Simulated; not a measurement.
# The magnesium atom (singlet): density functionals in aug-cc-pVTZ, part 2 of 2

Gaussian basis; aug-cc-pVTZ, all electrons in the functionals, frozen cores in the correlation of double hybrids and RPA.

## Step 11: r2SCAN0 (restricted)

in.yaml

```yaml
crystal:
  periodic: [false, false, false]
  atoms:
    - {symbol: Mg, position_ang: [0.000000, 0.000000, 0.000000]}
basis:
  gaussian: {orbitals: aug-cc-pVTZ}
hamiltonian: {xc: {name: r2SCAN0}}
```

Started as:

```sh
$ dft run in.yaml --threads 1 --pin off --events-out ev --progress --plain --max-ram 2393MiB
```

The log of the run, cut to the lines that bear on the results:

```text
Functional definition: r2SCAN0
  name "r2SCAN0"
  cite "Bursch, Neugebauer, Ehlert & Grimme, J. Chem. Phys. 156, 134105 (2022) doi:10.1063/5.0086040"
  cite "Furness, Kaplan, Ning, Perdew & Sun, J. Phys. Chem. Lett. 11, 8208 (2020) doi:10.1021/acs.jpclett.0c02405"
  cite "Furness, Kaplan, Ning, Perdew & Sun, J. Phys. Chem. Lett. 11, 9248 (2020) doi:10.1021/acs.jpclett.0c03077"
  parent r2scan
[...]
359 factors; their error is unknown
[...]
mean field -5443.25483982 eV, -200.0359257929 hartree, gradient 7.6e-5 eV, S^2 0.000000; 0 other end points of the search recorded, 0 dependent functions left out
reference -5443.25484592 eV, -200.0359260169 hartree; 6, 6 occupied and 44, 44 virtual orbitals, 359 factors
Total energy: -5443.25484592 eV, -200.0359260169 hartree
```

Run time: 1.1 s. Hardware: 1 thread of Intel Xeon Platinum 8259CL at 2.50GHz, shared host.

## Step 12: BHLYP (restricted)

in.yaml, as its differences from that of step 11:

```diff
@@ -6,2 +6,2 @@
   gaussian: {orbitals: aug-cc-pVTZ}
-hamiltonian: {xc: {name: r2SCAN0}}
+hamiltonian: {xc: {name: BHLYP}}
```

Launched as before.

The log of the run:

```text
Functional definition: BHLYP
  name "BHLYP"
  cite "Becke, J. Chem. Phys. 98, 1372 (1993) doi:10.1063/1.464304"
  cite "Becke, Phys. Rev. A 38, 3098 (1988) doi:10.1103/PhysRevA.38.3098"
  cite "Lee, Yang & Parr, Phys. Rev. B 37, 785 (1988) doi:10.1103/PhysRevB.37.785"
  parameter a = 0.5
  exchange = (1 - a)*b88_x + a*exact_x
  correlation = lyp_c
393 factors; their error is unknown
mean field evaluation 1: about -5444.2634 eV, gradient 4.3e-1 eV
mean field evaluation 2: about -5444.2638 eV, gradient 1.0e-1 eV
mean field evaluation 4: about -5444.3888 eV, gradient 1.8e-1 eV
mean field evaluation 8: about -5444.3888 eV, gradient 1.5e-4 eV
mean field -5444.38880170 eV, -200.0775981234 hartree, gradient 3.0e-5 eV, S^2 0.000000; 0 other end points of the search recorded, 0 dependent functions left out
reference -5444.38889956 eV, -200.0776017193 hartree; 6, 6 occupied and 44, 44 virtual orbitals, 393 factors
Total energy: -5444.38889956 eV, -200.0776017193 hartree
```

Run time: 0.72 s. Hardware: 1 thread of Intel Xeon Platinum 8259CL at 2.50GHz, shared host.

## Step 13: CAM-B3LYP (restricted)

in.yaml, as its differences from that of step 12:

```diff
@@ -6,2 +6,2 @@
   gaussian: {orbitals: aug-cc-pVTZ}
-hamiltonian: {xc: {name: BHLYP}}
+hamiltonian: {xc: {name: CAM-B3LYP}}
```

Launched as before.

The log of the run, cut to the lines that bear on the results:

```text
Functional definition: CAM-B3LYP
  name "CAM-B3LYP"
  cite "Yanai, Tew & Handy, Chem. Phys. Lett. 393, 51 (2004) doi:10.1016/j.cplett.2004.06.011"
  cite "Iikura, Tsuneda, Yanai & Hirao, J. Chem. Phys. 115, 3540 (2001) doi:10.1063/1.1383587"
  cite "Becke, Phys. Rev. A 38, 3098 (1988) doi:10.1103/PhysRevA.38.3098"
  cite "Lee, Yang & Parr, Phys. Rev. B 37, 785 (1988) doi:10.1103/PhysRevB.37.785"
  cite "Vosko, Wilk & Nusair, Can. J. Phys. 58, 1200 (1980) doi:10.1139/p80-159"
[...]
  # Exact exchange under (alpha + beta erf(omega r))/r, Becke's under what is left of 1/r.
[...]
348 factors; their error is unknown
133 factors; integrals over basis functions are off by at most 1.0e-4 eV
[...]
mean field -5444.30895810 eV, -200.0746639250 hartree, gradient 7.5e-6 eV, S^2 0.000000; 0 other end points of the search recorded, 0 dependent functions left out
reference -5444.30902670 eV, -200.0746664460 hartree; 6, 6 occupied and 44, 44 virtual orbitals, 348 factors
Total energy: -5444.30902670 eV, -200.0746664460 hartree
```

Wall time 0.97 s (1 thread of Intel Xeon Platinum 8259CL at 2.50GHz, shared host).

## Step 14: wB97X-V (restricted)

in.yaml, as its differences from that of step 13:

```diff
@@ -6,2 +6,2 @@
   gaussian: {orbitals: aug-cc-pVTZ}
-hamiltonian: {xc: {name: CAM-B3LYP}}
+hamiltonian: {xc: {name: wB97X-V}}
```

Same command.

The log of the run, cut to the lines that bear on the results:

```text
Functional definition: wB97X-V
  name "wB97X-V"
  cite "Mardirossian & Head-Gordon, Phys. Chem. Chem. Phys. 16, 9904 (2014) doi:10.1039/C3CP54374A"
  cite "Becke, J. Chem. Phys. 107, 8554 (1997) doi:10.1063/1.475007"
  cite "Vydrov & Van Voorhis, J. Chem. Phys. 133, 244103 (2010) doi:10.1063/1.3521275"
[...]
      + integral(e_c_pw_opposite_spin*poly(b97_u_opposite, cos0, cos1)) + vv10(b, c)
348 factors; their error is unknown
113 factors; integrals over basis functions are off by at most 1.2e-4 eV
[...]
mean field -5443.19776347 eV, -200.0338282755 hartree, gradient 7.6e-6 eV, S^2 0.000000; 0 other end points of the search recorded, 0 dependent functions left out
reference -5443.19776235 eV, -200.0338282344 hartree; 6, 6 occupied and 44, 44 virtual orbitals, 348 factors
Total energy: -5443.19776235 eV, -200.0338282344 hartree
```

Run time: 2.1 s. Hardware: 1 thread of Intel Xeon Platinum 8259CL at 2.50GHz, shared host.

## Step 15: wB97M-V (restricted)

in.yaml, as its differences from that of step 14:

```diff
@@ -6,2 +6,3 @@
   gaussian: {orbitals: aug-cc-pVTZ}
-hamiltonian: {xc: {name: wB97X-V}}
+hamiltonian: {xc: {name: wB97M-V}}
+output: {orbitals: {seedname: orbitals}}
```

The command is unchanged.

The log of the run, cut to the lines that bear on the results:

```text
Functional definition: wB97M-V
  name "wB97M-V"
  cite "Mardirossian & Head-Gordon, J. Chem. Phys. 144, 214110 (2016) doi:10.1063/1.4952647"
  cite "Becke, J. Chem. Phys. 107, 8554 (1997) doi:10.1063/1.475007"
  cite "Vydrov & Van Voorhis, J. Chem. Phys. 133, 244103 (2010) doi:10.1063/1.3521275"
  # Of w^i u^j: cxij and so on, Table III.
[...]
  gx(w, u) = 1 - cx + cx01*u + cx10*w
  gss(w, u) = css00 + css04*u^4 + css10*w + css20*w^2 + css43*w^4*u^3
  gos(w, u) = cos00 + cos10*w + (cos20 + cos21*u)*w^2 + (cos60 + cos61*u)*w^6
[...]
      + integral(e_c_pw_mod_opposite_spin*gos(b97_w_opposite, b97_u_opposite)) + vv10(b, c)
348 factors; their error is unknown
113 factors; integrals over basis functions are off by at most 1.2e-4 eV
[...]
mean field -5444.07052663 eV, -200.0659017303 hartree, gradient 4.9e-5 eV, S^2 0.000000; 0 other end points of the search recorded, 0 dependent functions left out
reference -5444.07056203 eV, -200.0659030311 hartree; 6, 6 occupied and 44, 44 virtual orbitals, 348 factors
Total energy: -5444.07056203 eV, -200.0659030311 hartree
```

It took 1.9 s on 1 thread of Intel Xeon Platinum 8259CL at 2.50GHz, shared host.

## Step 16: HSE06 (restricted)

in.yaml

```yaml
crystal:
  periodic: [false, false, false]
  atoms:
    - {symbol: Mg, position_ang: [0.000000, 0.000000, 0.000000]}
basis:
  gaussian: {orbitals: aug-cc-pVTZ}
hamiltonian: {xc: {name: HSE06}}
```

Same command.

The log of the run, cut to the lines that bear on the results:

```text
Functional definition: HSE06
  name "HSE06"
  cite "Heyd, Scuseria & Ernzerhof, J. Chem. Phys. 118, 8207 (2003) doi:10.1063/1.1564060"
  cite "Krukau, Vydrov, Izmaylov & Scuseria, J. Chem. Phys. 125, 224106 (2006) doi:10.1063/1.2404663"
  cite "Heyd & Scuseria, J. Chem. Phys. 120, 7274 (2004) doi:10.1063/1.1668634"
  cite "Ernzerhof & Perdew, J. Chem. Phys. 109, 3313 (1998) doi:10.1063/1.476928"
  cite "Perdew, Burke & Ernzerhof, Phys. Rev. Lett. 77, 3865 (1996) doi:10.1103/PhysRevLett.77.3865"
  parent pbe
[...]
  # The whole range is PBE's own exchange, as in plane waves. The composition of these papers is wPBEh.
[...]
359 factors; their error is unknown
30 factors; integrals over basis functions are off by at most 1.9e-4 eV
[...]
mean field -5441.22521054 eV, -199.9613382923 hartree, gradient 6.2e-5 eV, S^2 0.000000; 0 other end points of the search recorded, 0 dependent functions left out
reference -5441.22523411 eV, -199.9613391585 hartree; 6, 6 occupied and 44, 44 virtual orbitals, 359 factors
Total energy: -5441.22523411 eV, -199.9613391585 hartree
```

Wall time 0.66 s (1 thread of Intel Xeon Platinum 8259CL at 2.50GHz, shared host).

## Step 17: B2PLYP (restricted)

in.yaml, as its differences from that of step 16:

```diff
@@ -6,2 +6,3 @@
   gaussian: {orbitals: aug-cc-pVTZ}
-hamiltonian: {xc: {name: HSE06}}
+hamiltonian: {xc: {name: B2PLYP}}
+correlation: {electrons: outside_noble_gas}
```

Launched as before.

The log of the run, cut to the lines that bear on the results:

```text
Functional definition: B2PLYP
  name "B2PLYP"
  cite "Grimme, J. Chem. Phys. 124, 034108 (2006) doi:10.1063/1.2148954"
  cite "Becke, Phys. Rev. A 38, 3098 (1988) doi:10.1103/PhysRevA.38.3098"
  cite "Lee, Yang & Parr, Phys. Rev. B 37, 785 (1988) doi:10.1103/PhysRevB.37.785"
[...]
283 factors; integrals over basis functions are off by at most 2.0e-4 eV
[...]
mean field -5440.99817264 eV, -199.9529948033 hartree, gradient 2.9e-6 eV, S^2 0.000000; 0 other end points of the search recorded, 0 dependent functions left out
5 core orbitals not correlated: weight in the atoms' cores, before any rotation towards them, 1.000 or more for the frozen orbitals, at most 0.000 for the correlated occupied ones
reference -5440.99826543 eV, -199.9529982135 hartree; 1, 1 occupied and 44, 44 virtual orbitals, 283 factors
second order -0.86497027 eV of doubles, -0.00000000 eV of singles
Total energy: -5441.23180740 eV, -199.9615807227 hartree
```

It took 1 s on 1 thread of Intel Xeon Platinum 8259CL at 2.50GHz, shared host.

## Step 18: PBE-QIDH (restricted)

in.yaml, as its differences from that of step 17:

```diff
@@ -6,3 +6,3 @@
   gaussian: {orbitals: aug-cc-pVTZ}
-hamiltonian: {xc: {name: B2PLYP}}
+hamiltonian: {xc: {name: PBE-QIDH}}
 correlation: {electrons: outside_noble_gas}
```

Launched as before.

The log of the run, cut to the lines that bear on the results:

```text
Functional definition: PBE-QIDH
  name "PBE-QIDH"
  cite "Brémond, Sancho-García, Pérez-Jiménez & Adamo, J. Chem. Phys. 141, 031101 (2014) doi:10.1063/1.4890314"
  cite "Perdew, Burke & Ernzerhof, Phys. Rev. Lett. 77, 3865 (1996) doi:10.1103/PhysRevLett.77.3865"
[...]
283 factors; integrals over basis functions are off by at most 2.0e-4 eV
[...]
mean field -5438.55678064 eV, -199.8632753024 hartree, gradient 2.2e-6 eV, S^2 0.000000; 0 other end points of the search recorded, 0 dependent functions left out
5 core orbitals not correlated: weight in the atoms' cores, before any rotation towards them, 1.000 or more for the frozen orbitals, at most 0.000 for the correlated occupied ones
reference -5438.55678813 eV, -199.8632755776 hartree; 1, 1 occupied and 44, 44 virtual orbitals, 283 factors
second order -0.77686512 eV of doubles, -0.00000000 eV of singles
Total energy: -5438.81574317 eV, -199.8727919998 hartree
```

Run time: 0.88 s. Hardware: 1 thread of Intel Xeon Platinum 8259CL at 2.50GHz, shared host.

## Step 19: RPA-PBE

in.yaml

```yaml
crystal:
  periodic: [false, false, false]
  atoms:
    - {symbol: Mg, position_ang: [0.000000, 0.000000, 0.000000]}
basis:
  gaussian: {orbitals: aug-cc-pVTZ}
hamiltonian: {xc: {name: PBE}}
correlation: {method: rpa, electrons: outside_noble_gas}
```

The command is unchanged.

The log of the run:

```text
Functional definition: PBE
  name "PBE"
  cite "Perdew, Burke & Ernzerhof, Phys. Rev. Lett. 77, 3865 (1996) doi:10.1103/PhysRevLett.77.3865"
  parent pbe
  parameter kappa = 0.804
  parameter beta = 0.06672455060314922
  exchange = pbe_x(kappa = kappa, mu = beta*pi^2/3)
  correlation = pbe_c(beta = beta)
283 factors; integrals over basis functions are off by at most 2.0e-4 eV
mean field evaluation 1: about -5440.8780 eV, gradient 2.2e0 eV
mean field evaluation 2: about -5440.8776 eV, gradient 2.2e0 eV
mean field evaluation 4: about -5440.8841 eV, gradient 3.3e-2 eV
mean field evaluation 8: about -5440.8841 eV, gradient 5.2e-6 eV
mean field -5440.88410162 eV, -199.9488027709 hartree, gradient 6.8e-6 eV, S^2 0.000000; 0 other end points of the search recorded, 0 dependent functions left out
5 core orbitals not correlated: weight in the atoms' cores, before any rotation towards them, 1.000 or more for the frozen orbitals, at most 0.000 for the correlated occupied ones
reference -5431.64061708 eV, -199.6091109793 hartree; 1, 1 occupied and 44, 44 virtual orbitals, 283 factors
Total energy: -5433.46703564 eV, -199.6762306236 hartree
```

Wall time 0.94 s (1 thread of Intel Xeon Platinum 8259CL at 2.50GHz, shared host).

## Step 20: Side by side

| functional | energy (eV) | ⟨S²⟩ | time |
| --- | --- | --- | --- |
| SPW92 | -5418.4675 | 0.000 | 0.45 s |
| PBE | -5440.8841 | 0.000 | 0.64 s |
| BLYP | -5444.5728 | 0.000 | 0.6 s |
| revPBE | -5443.0865 | 0.000 | 0.69 s |
| r2SCAN | -5443.3556 | 0.000 | 0.97 s |
| B97M-V | -5443.0204 | 0.000 | 1.8 s |
| PBE0 | -5441.3723 | 0.000 | 0.48 s |
| B3LYP | -5444.9367 | 0.000 | 0.63 s |
| r2SCANh | -5443.3146 | 0.000 | 1.1 s |
| r2SCAN0 | -5443.2548 | 0.000 | 1.1 s |
| BHLYP | -5444.3889 | 0.000 | 0.72 s |
| CAM-B3LYP | -5444.3090 | 0.000 | 0.97 s |
| wB97X-V | -5443.1978 | 0.000 | 2.1 s |
| wB97M-V | -5444.0706 | 0.000 | 1.9 s |
| HSE06 | -5441.2252 | 0.000 | 0.66 s |
| B2PLYP | -5441.2318 | 0.000 | 1 s |
| PBE-QIDH | -5438.8157 | 0.000 | 0.88 s |
| RPA-PBE | -5433.4670 | 0.000 | 0.94 s |

Orbital levels of the runs that wrote orbitals: PBE HOMO -4.70, LUMO -1.34 eV; PBE0 HOMO -5.43, LUMO -0.82 eV; wB97M-V HOMO -7.16, LUMO 0.16 eV.

## Step 21: Summary of results

The summary covers parts 1 to 2.

| quantity | value |
| --- | --- |
| spread of total energies | 26.5 eV |
| quickest, slowest | SPW92 0.45 s, wB97X-V 2.1 s |

Total energies of different functionals can't be ranked; only differences within one functional count. These atomic energies are the zero for atomisation energies at the same level.
